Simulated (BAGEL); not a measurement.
# PF3 (phosphorus trifluoride): PBE0/6-311+G(d,p) (density fitting with qzvpp-jkfit)

What is the energy change on altering one bond length of PF3 (phosphorus trifluoride) at PBE0/6-311+G** (density fitting with qzvpp-jkfit)? 

The results are computed with BAGEL 1.2.2.

5 further runs of the same task are left out: 2 that didn't finish, 3 set aside as unsound or not needed.

**What was measured.**

NIST CCCBDB quotes, for the gas: dipole moment 1.03 D.

The runs below are set against these values where they give the same quantity.

**1. The molecule**

PF3: 4 atoms, total charge 0, spin state singlet. As SMILES, `FP(F)F`. Geometry: relaxed at PBE0-D4/def2-TZVP.

Bond lengths: F1–P2 1.572 Å, P2–F3 1.572 Å, P2–F4 1.572 Å. Angles: F1–P2–F3 97.6°, F1–P2–F4 97.6°, F3–P2–F4 97.6°.

**2. The energy at PBE0/6-311+G(d,p) (density fitting with qzvpp-jkfit)**

The input, input.json:

```json
{ "bagel" : [

{
  "title" : "molecule",
  "basis" : "6-311+gss.json",
  "df_basis" : "qzvpp-jkfit",
  "angstrom" : true,
  "geometry" : [
    { "atom" : "F", "xyz" : [       0.834400,      -0.663200,       0.874500 ] },
    { "atom" : "P", "xyz" : [      -0.297500,       0.314600,       0.392300 ] },
    { "atom" : "F", "xyz" : [      -1.061900,      -0.696500,      -0.536900 ] },
    { "atom" : "F", "xyz" : [       0.525000,       1.045200,      -0.730000 ] }
  ]
},

{
  "title" : "ks",
  "xc_func" : "pbe0"
},

{
  "title" : "print",
  "file" : "orbitals.molden",
  "orbitals" : true
}

]}
```

The basis set 6-311+G** is read from a file made from the Basis Set Exchange's data (not shown).

Run with:

```
$ BAGEL_NUM_THREADS=1 BAGEL input.json > input.out
```

What it wrote:

```text
* using 1 threads per process

  ===============================================================
  ===============================================================

  *** Geometry ***

  { "atom" : "F", "xyz" : [      1.576787,     -1.253266,      1.652565 ] },
  { "atom" : "P", "xyz" : [     -0.562194,      0.594508,      0.741340 ] },
  { "atom" : "F", "xyz" : [     -2.006700,     -1.316194,     -1.014594 ] },
  { "atom" : "F", "xyz" : [      0.992106,      1.975142,     -1.379500 ] },

  Number of auxiliary basis functions:      359

  Since a DF basis is specified, we compute 2- and 3-index integrals:
    o Being stored without compression. Storage requirement is 0.026 GB

  Number of basis functions:       96
  Number of electrons      :       42

    * METHOD: MOLECULE                             0.12

  *** Kohn-Sham DFT ***

    * Removing 5809 points whose weight is below 1.00e-10
    * Grid points: 53815

  === Nuclear Repulsion ===
   190.7620925007

       - DIIS with orbital gradients will be used.

  === KS iteration (pbe0 / 6-311+gss.json) ===
      0       -551.14027138          0.39165448           0.22
      1       -492.91361615          0.51833322           0.20
      2       -563.45624674          0.30026034           0.21
      3       -626.15510385          0.20826973           0.21
      4       -640.19287904          0.03591211           0.21
      5       -640.60022558          0.01362526           0.21
      6       -640.62520984          0.00989956           0.21
      7       -640.65069148          0.00093113           0.20
      8       -640.65092378          0.00008557           0.21
      9       -640.65092635          0.00001288           0.21
     10       -640.65092639          0.00000502           0.20
     11       -640.65092639          0.00000416           0.21
     12       -640.65092639          0.00000056           0.21
     13       -640.65092639          0.00000030           0.21
     14       -640.65092639          0.00000011           0.21
     15       -640.65092639          0.00000001           0.20
     16       -640.65092639          0.00000001           0.21
    * SCF iteration converged.

    * Permanent dipole moment:
           (    0.268453,    -0.284017,    -0.354224) a.u.

    * METHOD: KS                                   3.71

    * METHOD: PRINT                                0.02

  ===============================================================
```

It took 4.2 s on 1 thread of Arm Neoverse V2, shared host; peak memory 0.27 GiB.

**3. The distorted shape, same level**

The input, input.json:

```json
{ "bagel": [

{
  "title": "molecule",
  "basis": "6-311+gss.json",
  "df_basis": "qzvpp-jkfit",
  "angstrom": true,
  "geometry": [
    { "atom": "F", "xyz": [    0.423128,   -1.028519,    1.435680 ] },
    { "atom": "P", "xyz": [   -0.708772,   -0.050719,    0.953480 ] },
    { "atom": "F", "xyz": [   -1.473172,   -1.061819,    0.024280 ] },
    { "atom": "F", "xyz": [    0.525000,    1.045200,   -0.730000 ] }
  ]
},
{
  "title": "ks",
  "xc_func": "pbe0"
},
{
  "title": "print",
  "file": "orbitals.molden",
  "orbitals": true
}

]}
```

The basis set 6-311+G** is read from a file made from the Basis Set Exchange's data (not shown).

Run with:

```
$ BAGEL_NUM_THREADS=1 BAGEL input.json > input.out
```

What it wrote:

```text
* using 1 threads per process

  ===============================================================
  ===============================================================

  *** Geometry ***

  { "atom" : "F", "xyz" : [      0.799596,     -1.943619,      2.713042 ] },
  { "atom" : "P", "xyz" : [     -1.339385,     -0.095845,      1.801816 ] },
  { "atom" : "F", "xyz" : [     -2.783892,     -2.006547,      0.045883 ] },
  { "atom" : "F", "xyz" : [      0.992106,      1.975142,     -1.379500 ] },

  Number of auxiliary basis functions:      359

  Since a DF basis is specified, we compute 2- and 3-index integrals:
    o Being stored without compression. Storage requirement is 0.026 GB

  Number of basis functions:       96
  Number of electrons      :       42

    * METHOD: MOLECULE                             0.12

  *** Kohn-Sham DFT ***

    * Removing 5044 points whose weight is below 1.00e-10
    * Grid points: 54580

  === Nuclear Repulsion ===
   167.9211583781

       - DIIS with orbital gradients will be used.

  === KS iteration (pbe0 / 6-311+gss.json) ===
      0       -538.67244527          0.37934788           0.22
      1       -425.42680593          0.18500485           0.22
      2       -563.68543589          0.28807834           0.21
      3       -591.22955834          0.19714516           0.22
      4       -617.63543147          0.14851991           0.21
      5       -619.07889156          0.13800330           0.22
      6       -621.14499189          0.12686177           0.21
      7       -571.79739161          0.16716831           0.21
      8       -637.91186917          0.08202127           0.21
      9       -640.52480292          0.00929343           0.21
     10       -640.54960502          0.00348872           0.20
     11       -640.55286892          0.00154801           0.20
     12       -640.55329745          0.00142191           0.20
     13       -640.55388598          0.00023892           0.20
     14       -640.55390960          0.00003610           0.20
     15       -640.55390999          0.00000645           0.21
     16       -640.55391000          0.00000337           0.21
     17       -640.55391001          0.00000080           0.20
     18       -640.55391001          0.00000046           0.21
     19       -640.55391001          0.00000010           0.23
     20       -640.55391001          0.00000003           0.23
     21       -640.55391001          0.00000002           0.23
     22       -640.55391001          0.00000003           0.23
     23       -640.55391001          0.00000001           0.24
    * SCF iteration converged.

    * Permanent dipole moment:
           (    1.131574,     0.546591,    -1.533446) a.u.

    * METHOD: KS                                   5.30

    * METHOD: PRINT                                0.02

  ===============================================================
```

It took 5.7 s on 1 thread of Arm Neoverse V2, shared host; peak memory 0.27 GiB.

**4. Summary of results**

At PBE0/6-311+G** (density fitting with qzvpp-jkfit):

```
                                                         quantity          value
                                        first shape: total energy  -640.65093 Eh
                                       first shape: dipole moment         1.34 D
                                         first shape: HOMO energy       -9.49 eV
                                         first shape: LUMO energy       -0.58 eV
                                       first shape: HOMO–LUMO gap        8.90 eV
                                    distorted shape: total energy  -640.55391 Eh
                                   distorted shape: dipole moment         5.04 D
                                     distorted shape: HOMO energy       -9.44 eV
                                     distorted shape: LUMO energy       -4.15 eV
                                   distorted shape: HOMO–LUMO gap        5.30 eV
energy change with the P2–F4 bond stretched from 1.572 to 2.357 Å       2.640 eV
```

What this shows: With the P2–F4 bond stretched from 1.572 to 2.357 Å the energy rises by 2.64 eV (255 kJ/mol). The first shape isn't relaxed at this level, so the change isn't measured from a minimum. Experiment gives 1.03 D for the dipole moment (NIST CCCBDB), so the computed value is 0.31 D (30 %) too high.
